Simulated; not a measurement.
## Work function of the (100) face of fcc Pt: levels of theory against measurement

Reference value: 5.75 ± 0.1 eV (measured, temperature not stated, sources range from 5.70 to 5.90; as tabulated in Patra et al. (2017), arXiv:1702.08515).

```csv
level (code),value (eV),difference (eV)
LDA,6.03,+0.28
PBE,5.66,-0.090
PBEsol,5.78,+0.030
```

Nearest, and too close to rank with a margin of 0.15 eV (twice that across the reference) picked here for doubts on the reference and the settings, and for temperature and zero-point motion: PBEsol (+0.030 eV), PBE (-0.090 eV). LDA (+0.28 eV) lies farthest from 5.75 eV, but its order against PBE isn't settled: measured from the highest source, 5.90 eV, PBE would lie farthest. Within 0.3 eV: LDA, PBE, PBEsol.

Density-functional levels without +SOC have no spin–orbit coupling. Computed faces are unreconstructed (1×1), whereas the clean (100) face of Pt reconstructs to a quasi-hexagonal top layer, so part of each difference may come from the structure and not from the functional. Each level is taken at its own relaxed cell. The program's density-functional and Hartree–Fock values are scalar-relativistic unless marked +SOC, with PAW data made under PBE.

Differences are worked out from the printed values.

The program is a quantum-chemistry and plane-wave code.
